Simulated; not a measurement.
**AlSiH5 (singlet): correlated methods under varied settings at distance Al1–H4 along a hydrogen transfer = 2.391 Å**

What do other methods and options give for AlSiH5 (singlet) at this geometry, and how long do they take?

The runs use an electronic-structure code, Gaussian basis; the settings change from run to run.

6 further runs of the same task are left out: 5 that didn't finish, 1 set aside as unsound or not needed.

## 1. The system

The geometry derives from fragments relaxed apart (PBE0/def2-TZVP) and kept rigid, so it is no stationary point. A hydrogen atom is moved between rigid fragments.

7 atoms, charge 0, spin multiplicity 1.

Atoms are counted from 1 here; the program's logs count them from 0.

Bond lengths: Al1–H2 1.586 Å, Al1–H3 1.586 Å, H4–Si5 1.440 Å, Si5–H6 1.526 Å, Si5–H7 1.526 Å. Angles: H2–Al1–H3 120.0°, H4–Si5–H6 113.7°, H4–Si5–H7 113.7°, H6–Si5–H7 91.2°.

## 2. BCCD on UHF/STO-3G

Contents of in.yaml:

```yaml
crystal:
  periodic: [false, false, false]
  atoms:
    - {symbol: Al, position_ang: [-1.952593, 0.029322, 0.000000]}
    - {symbol: H, position_ang: [-2.745517, 1.402706, 0.000000]}
    - {symbol: H, position_ang: [-2.745517, -1.344062, 0.000000]}
    - {symbol: H, position_ang: [0.438407, 0.029322, 0.000000]}
    - {symbol: Si, position_ang: [1.878407, 0.029322, 0.000000]}
    - {symbol: H, position_ang: [2.490587, -0.844962, 1.090012]}
    - {symbol: H, position_ang: [2.490587, -0.844962, -1.090012]}
basis:
  gaussian: {orbitals: STO-3G, point_charges: [{charge: 0.50, position_ang: [6.097, -0.474, -0.688]}]}
magnetization: {spin_polarized: true, initial_magnetization: 0}
correlation: {method: bccd, electrons: outside_noble_gas}
scf: {lower_state_search: off}
```

Started as:

```
> dft run in.yaml --threads 1 --pin off --events-out ev --progress --plain --max-ram 2393MiB
```

Standard output, cut to the lines that bear on the results:

```text
Functional definition: HF
  name "HF"
  cite "Fock, Z. Phys. 61, 126 (1930) doi:10.1007/BF01340294"
  parent pbe
[...]
247 factors; integrals over basis functions are off by at most 5.5e-5 eV
[...]
mean field -14347.54762221 eV, -527.2626499992 hartree, gradient 2.0e-6 eV, S^2 0.000000; 0 other end points of the search recorded, 0 dependent functions left out
10 core orbitals not correlated: weight in the atoms' cores, before any rotation towards them, 0.999 or more for the frozen orbitals, at most 0.000 for the correlated occupied ones
reference -14347.54762221 eV, -527.2626499992 hartree; 6, 6 occupied and 7, 7 virtual orbitals, 247 factors
second order -2.71111017 eV of doubles, -0.00000000 eV of singles
cycle   1  -3.23980946 eV  change   -8.6e-1 eV  update   1.5e-1
[...]
cycle  14  -4.32328525 eV  change   -7.0e-7 eV  update   3.5e-6
WARN: these amplitudes may be one of several solutions (largest doubles amplitude 0.53, level shift 2.07 eV)
Total energy: -14351.87090746 eV, -527.4215278017 hartree
Checks for a lower state left out: stability, starts, cluster_reference, orbital_swaps, neighbouring_geometries, increment
```

Wall time 0.18 s (1 thread of AMD EPYC 9R45, shared host).

From the report: ⟨S²⟩ of the determinant 0.000 (pure singlet: 0.00); correlation -4.3233 eV; largest double amplitude 0.53. The report flags that the cluster equations may have other roots.

## 3. CCSD/cc-pVDZ

Changes to in.yaml since step 2:

```diff
@@ -11,5 +11,7 @@
 basis:
-  gaussian: {orbitals: STO-3G, point_charges: [{charge: 0.50, position_ang: [6.097, -0.474, -0.688]}]}
-magnetization: {spin_polarized: true, initial_magnetization: 0}
-correlation: {method: bccd, electrons: outside_noble_gas}
-scf: {lower_state_search: off}
+  gaussian: {orbitals: cc-pVDZ}
+magnetization: {spin_polarized: false}
+hamiltonian: {xc: {name: PBE0}}
+correlation: {method: ccsd, electrons: all}
+scf: {lower_state_search: full}
+output: {forces: true}
```

Launched as before.

Standard output, cut to the lines that bear on the results:

```text
Functional definition: PBE0
  name "PBE0"
  cite "Adamo & Barone, J. Chem. Phys. 110, 6158 (1999) doi:10.1063/1.478522"
  cite "Perdew, Burke & Ernzerhof, Phys. Rev. Lett. 77, 3865 (1996) doi:10.1103/PhysRevLett.77.3865"
  parent pbe
[...]
577 factors; integrals over basis functions are off by at most 1.3e-3 eV
[...]
mean field -14544.87614899 eV, -534.5143396043 hartree, gradient 8.2e-6 eV, S^2 0.000000; 2 other end points of the search recorded, 0 dependent functions left out; unrestricted orbitals would lower it
unrestricted determinant -14520.65907774 eV, -533.6243786507 hartree, S^2 0.9493
reference -14519.00798605 eV, -533.5637021503 hartree; 16, 16 occupied and 45, 45 virtual orbitals, 577 factors
second order -5.94321462 eV of doubles, -0.29086638 eV of singles
cycle   1  -6.89148381 eV  change   -7.7e-1 eV  update   1.0e-1
[...]
cycle  14  -7.36771730 eV  change    7.1e-7 eV  update   1.1e-6
WARN: these amplitudes may be one of several solutions (largest doubles amplitude 0.33, level shift 0.38 eV)
[...]
Total energy: -14526.37570335 eV, -533.8344607672 hartree
Atom 0 at    -1.952593     0.029322     0.000000 Å, force     0.404405    -0.504245    -0.000000 eV/Å
Atom 1 at    -2.745517     1.402706     0.000000 Å, force     0.094361     0.172054     0.000000 eV/Å
Atom 2 at    -2.745517    -1.344062     0.000000 Å, force    -0.107557    -0.082785    -0.000000 eV/Å
Atom 3 at     0.438407     0.029322     0.000000 Å, force    -2.594803     0.493336     0.000000 eV/Å
Atom 4 at     1.878407     0.029322     0.000000 Å, force     3.190193    -0.619539    -0.000000 eV/Å
Atom 5 at     2.490587    -0.844962     1.090012 Å, force    -0.493299     0.270589     0.244891 eV/Å
Atom 6 at     2.490587    -0.844962    -1.090012 Å, force    -0.493299     0.270589    -0.244891 eV/Å
Dipole moment:    -0.325996     0.143801    -0.000000 e Å
```

Wall time 4.8 s (1 thread of AMD EPYC 9R45, shared host).

From the report: correlation -7.3677 eV; T1 0.014; largest double amplitude 0.33. The orbitals are Kohn-Sham ones, so correlation energy and T1 don't compare with those on Hartree-Fock orbitals. The report flags that the cluster equations may have other roots.

## 4. CISD/cc-pVDZ

Changes to in.yaml since step 3:

```diff
@@ -12,6 +12,3 @@
   gaussian: {orbitals: cc-pVDZ}
-magnetization: {spin_polarized: false}
-hamiltonian: {xc: {name: PBE0}}
-correlation: {method: ccsd, electrons: all}
-scf: {lower_state_search: full}
-output: {forces: true}
+correlation: {active_space: {ras: {orbitals: [6, 0, 45], electrons: 12, max_holes: 2, max_particles: 2}, fixed_orbitals: true}}
+scf: {lower_state_search: off}
```

Launched as before.

Standard output:

```text
Functional definition: HF
  name "HF"
  cite "Fock, Z. Phys. 61, 126 (1930) doi:10.1007/BF01340294"
  parent pbe
  exchange = exact_x
  correlation = 0
these checks for a lower state are left out or cut short: stability, starts, cluster_reference, orbital_swaps, neighbouring_geometries, increment
577 factors; integrals over basis functions are off by at most 1.3e-3 eV
mean field evaluation 1: about -14517.7016 eV, gradient 1.5e1 eV
mean field evaluation 2: about -14517.7039 eV, gradient 1.5e1 eV
mean field evaluation 4: about -14519.3586 eV, gradient 1.7e0 eV
mean field evaluation 8: about -14519.3955 eV, gradient 1.7e-3 eV
mean field -14519.39553807 eV, -533.5779444244 hartree, gradient 1.6e-6 eV, S^2 0.000000; 0 other end points of the search recorded, 0 dependent functions left out
reference -14519.39553807 eV, -533.5779444244 hartree; 16, 16 occupied and 45, 45 virtual orbitals, 577 factors
state -14525.26549199 eV, -533.7936612519 hartree
Total energy: -14525.26549199 eV, -533.7936612519 hartree
Checks for a lower state left out: stability, starts, cluster_reference, orbital_swaps, neighbouring_geometries, increment
```

Run time: 0.99 s. Hardware: 1 thread of AMD EPYC 9R45, shared host.

From the report: 53,881 determinants.

## 5. CCSDT/6-31G*

Changes to in.yaml since step 4:

```diff
@@ -11,4 +11,6 @@
 basis:
-  gaussian: {orbitals: cc-pVDZ}
-correlation: {active_space: {ras: {orbitals: [6, 0, 45], electrons: 12, max_holes: 2, max_particles: 2}, fixed_orbitals: true}}
+  gaussian: {orbitals: "6-31G*"}
+magnetization: {spin_polarized: false}
+hamiltonian: {xc: {name: r2SCAN}}
+correlation: {method: ccsdt, electrons: valence}
 scf: {lower_state_search: off}
```

The command is unchanged.

Standard output, cut to the lines that bear on the results:

```text
Functional definition: r2SCAN
  name "r2SCAN"
  cite "Furness, Kaplan, Ning, Perdew & Sun, J. Phys. Chem. Lett. 11, 8208 (2020) doi:10.1021/acs.jpclett.0c02405"
  cite "Furness, Kaplan, Ning, Perdew & Sun, J. Phys. Chem. Lett. 11, 9248 (2020) doi:10.1021/acs.jpclett.0c03077"
  parent r2scan
[...]
874 factors; integrals over basis functions are off by at most 2.1e-7 eV
[...]
mean field -14549.10251257 eV, -534.6696556011 hartree, gradient 1.3e-6 eV, S^2 0.000000; 0 other end points of the search recorded, 0 dependent functions left out
10 core orbitals not correlated: weight in the atoms' cores, before any rotation towards them, 1.000 or more for the frozen orbitals, at most 0.000 for the correlated occupied ones
reference -14518.01160069 eV, -533.5270856638 hartree; 6, 6 occupied and 32, 32 virtual orbitals, 874 factors
second order -4.39960886 eV of doubles, -0.26368314 eV of singles
cycle   1  -5.16877770 eV  change   -6.6e-1 eV  update   1.1e-1
[...]
cycle  20  -6.02348513 eV  change   -4.8e-7 eV  update   2.7e-7
WARN: these amplitudes may be one of several solutions (largest doubles amplitude 0.48, level shift 0.60 eV)
Total energy: -14524.03508583 eV, -533.7484446596 hartree
Checks for a lower state left out: stability, starts, cluster_reference, orbital_swaps, neighbouring_geometries, increment
```

Run time: 2.7 s. Hardware: 1 thread of AMD EPYC 9R45, shared host.

From the report: correlation -6.0235 eV; T1 0.029; largest double amplitude 0.48. The orbitals are Kohn-Sham ones, so correlation energy and T1 don't compare with those on Hartree-Fock orbitals. The report flags that the cluster equations may have other roots.

## 6. BCCD on UHF/cc-pVDZ

Changes to in.yaml since step 5:

```diff
@@ -11,6 +11,5 @@
 basis:
-  gaussian: {orbitals: "6-31G*"}
-magnetization: {spin_polarized: false}
-hamiltonian: {xc: {name: r2SCAN}}
-correlation: {method: ccsdt, electrons: valence}
-scf: {lower_state_search: off}
+  gaussian: {orbitals: cc-pVDZ}
+magnetization: {spin_polarized: true, initial_magnetization: 0}
+correlation: {method: bccd, electrons: outside_noble_gas}
+scf: {omitted_lower_state_checks: [cluster_reference]}
```

The command is unchanged.

Standard output, cut to the lines that bear on the results:

```text
Functional definition: HF
  name "HF"
  cite "Fock, Z. Phys. 61, 126 (1930) doi:10.1007/BF01340294"
  parent pbe
[...]
577 factors; integrals over basis functions are off by at most 1.3e-3 eV
[...]
mean field -14520.65907774 eV, -533.6243786507 hartree, gradient 1.5e-6 eV, S^2 0.949337; 10 other end points of the search recorded, 0 dependent functions left out
10 core orbitals not correlated: weight in the atoms' cores, before any rotation towards them, 1.000 or more for the frozen orbitals, at most 0.000 for the correlated occupied ones
reference -14520.65907774 eV, -533.6243786507 hartree; 6, 6 occupied and 45, 45 virtual orbitals, 577 factors
second order -4.27330193 eV of doubles, -0.00000000 eV of singles
cycle   1  -5.19504811 eV  change   -9.2e-1 eV  update   7.7e-2
[...]
cycle  16  -5.57566347 eV  change    5.7e-6 eV  update   5.4e-6
WARN: the results are in doubt because among natural orbitals the method converges to other amplitudes
Total energy: -14526.23474121 eV, -533.8292805039 hartree
In doubt: among natural orbitals the method converges to other amplitudes
Checks for a lower state left out: cluster_reference
```

It took 2 s on 1 thread of AMD EPYC 9R45, shared host.

From the report: ⟨S²⟩ of the determinant 0.949 (pure singlet: 0.00); correlation -5.5757 eV; largest double amplitude 0.09. The determinant is far from a pure spin state, so its energy mixes those of several spin states (harmless only where they are near-degenerate, as at dissociation). The program marks this result as in doubt; its last lines say why.

## 7. MRCISD+Q(2,2)/STO-3G

Changes to in.yaml since step 6:

```diff
@@ -11,5 +11,5 @@
 basis:
-  gaussian: {orbitals: cc-pVDZ}
-magnetization: {spin_polarized: true, initial_magnetization: 0}
-correlation: {method: bccd, electrons: outside_noble_gas}
-scf: {omitted_lower_state_checks: [cluster_reference]}
+  gaussian: {orbitals: STO-3G}
+correlation: {method: fic_mrcisd_q, electrons: all, active_space: {window: {electrons: 2, orbitals: 2}, states: [{multiplicity: 1, weights: [0.5, 1, 1]}]}}
+accuracy: high
+scf: {lower_state_search: off}
```

Launched as before.

Standard output, cut to the lines that bear on the results:

```text
Functional definition: HF
  name "HF"
  cite "Fock, Z. Phys. 61, 126 (1930) doi:10.1007/BF01340294"
  parent pbe
[...]
377 factors; integrals over basis functions are off by at most 4.7e-9 eV
[...]
mean field -14347.28746967 eV, -527.2530895696 hartree, gradient 9.6e-8 eV, S^2 0.000000; 0 other end points of the search recorded, 0 dependent functions left out
reference -14347.28746967 eV, -527.2530895696 hartree; 16, 16 occupied and 7, 7 virtual orbitals, 377 factors
state -14347.91186255 eV, -527.2760355848 hartree
state -14344.72325652 eV, -527.1588564744 hartree
state -14339.97165985 eV, -526.9842385176 hartree
contracted CI cycle   1: correlation 0.00000000 eV, 0.0000000000 hartree, residual 1.29e1 eV
contracted CI cycle   2: correlation -3.75665987 eV, -0.1380547038 hartree, residual 3.48e0 eV
[...]
contracted CI cycle  23: correlation -3.81200905 eV, -0.1400887488 hartree, residual 4.78e-4 eV
contracted CI cycle  24: correlation -3.81200906 eV, -0.1400887490 hartree, residual 2.39e-4 eV
contracted CI cycle  25: correlation -3.81200906 eV, -0.1400887490 hartree, residual 1.22e-4 eV
contracted CI cycle  26: correlation -3.81200906 eV, -0.1400887491 hartree, residual 6.01e-5 eV
contracted CI cycle  27: correlation -3.81200906 eV, -0.1400887491 hartree, residual 3.04e-5 eV
contracted CI cycle  28: correlation -3.81200906 eV, -0.1400887491 hartree, residual 1.37e-5 eV
contracted CI cycle  29: correlation -3.81200906 eV, -0.1400887491 hartree, residual 5.53e-6 eV
contracted CI cycle  30: correlation -3.81200906 eV, -0.1400887491 hartree, residual 2.79e-6 eV
state -14339.97165985 eV, -526.9842385176 hartree; corrected -14344.48176136 eV, -527.1499816909 hartree
Total energy: -14347.72719424 eV, -527.2692491495 hartree
Checks for a lower state left out: stability, starts, cluster_reference, orbital_swaps, neighbouring_geometries, increment
```

Wall time 0.48 s (1 thread of AMD EPYC 9R45, shared host).

From the report: 4 determinants; active occupations (of the averaged states) 1.11, 0.89.

## 8. CCSDT(Q)/B on RHF/6-31G*

Changes to in.yaml since step 7:

```diff
@@ -11,5 +11,4 @@
 basis:
-  gaussian: {orbitals: STO-3G}
-correlation: {method: fic_mrcisd_q, electrons: all, active_space: {window: {electrons: 2, orbitals: 2}, states: [{multiplicity: 1, weights: [0.5, 1, 1]}]}}
-accuracy: high
-scf: {lower_state_search: off}
+  gaussian: {orbitals: "6-31G*", fitting: {mean_field: def2-universal-jkfit}}
+magnetization: {spin_polarized: false}
+correlation: {method: ccsdt_q_b, electrons: outside_noble_gas}
```

Launched as before.

Standard output, cut to the lines that bear on the results:

```text
Functional definition: HF
  name "HF"
  cite "Fock, Z. Phys. 61, 126 (1930) doi:10.1007/BF01340294"
  parent pbe
[...]
346 factors; integrals over basis functions are off by at most 9.8e-2 eV
[...]
mean field -14518.46148701 eV, -533.5436186809 hartree, gradient 7.2e-7 eV, S^2 0.000000; 1 other end points of the search recorded, 0 dependent functions left out; unrestricted orbitals would lower it
unrestricted determinant -14519.71064409 eV, -533.5895243569 hartree, S^2 0.9479
10 core orbitals not correlated: weight in the atoms' cores, before any rotation towards them, 1.000 or more for the frozen orbitals, at most 0.000 for the correlated occupied ones
reference -14518.46148701 eV, -533.5436186809 hartree; 6, 6 occupied and 32, 32 virtual orbitals, 346 factors
second order -3.95554408 eV of doubles, -0.00000000 eV of singles
cycle   1  -4.70349647 eV  change   -7.5e-1 eV  update   1.3e-1
[...]
cycle  18  -5.64561818 eV  change    1.0e-6 eV  update   1.1e-6
perturbative correction -0.02920021 eV, -0.0010730881 hartree
Total energy: -14524.13630540 eV, -533.7521644102 hartree
```

Wall time 3.6 s (1 thread of AMD EPYC 9R45, shared host).

From the report: correlation -5.6748 eV; T1 0.065; largest double amplitude 0.50.

## 9. All runs side by side

Where basis and cores are those of an earlier RCCSDT(Q)/cc-pVDZ run (-14526.5090 eV), and the state is the same kind, the miss against it is given. † marks a result that the program doubts.

```csv
level,correlated,functions,energy (eV),from RCCSDT(Q) (meV),time
BCCD on UHF/STO-3G (beside a point charge) †,outside noble gas,23,-14351.8709,,0.18 s
CCSD/cc-pVDZ (on PBE0 orbitals) †,all,61,-14526.3757,,4.8 s
CISD/cc-pVDZ,outside noble gas,61,-14525.2655,1243.5,0.99 s
CCSDT/6-31G* (on r2SCAN orbitals) †,valence,48,-14524.0351,,2.7 s
BCCD on UHF/cc-pVDZ †,outside noble gas,61,-14526.2347,274.3,2 s
"MRCISD+Q(2,2)/STO-3G (mean of several states)",all,23,-14347.7272,,0.48 s
CCSDT(Q)/B on RHF/6-31G*,outside noble gas,48,-14524.1363,,3.6 s
```

## 10. What came out

| quantity | value |
| --- | --- |
| runs | 7 |
| quickest | BCCD on UHF/STO-3G (beside a point charge) †, 0.18 s |
| slowest | CCSD/cc-pVDZ (on PBE0 orbitals) †, 4.8 s |

Total energies in different bases, with other cores or another treatment of relativity can't be set against each other. CCSD/cc-pVDZ (on PBE0 orbitals) † took 26 times as long as BCCD on UHF/STO-3G (beside a point charge) †; the jobs differ in more than the method. Among the correlated runs with a miss given, it spans +274 to +1244 meV.
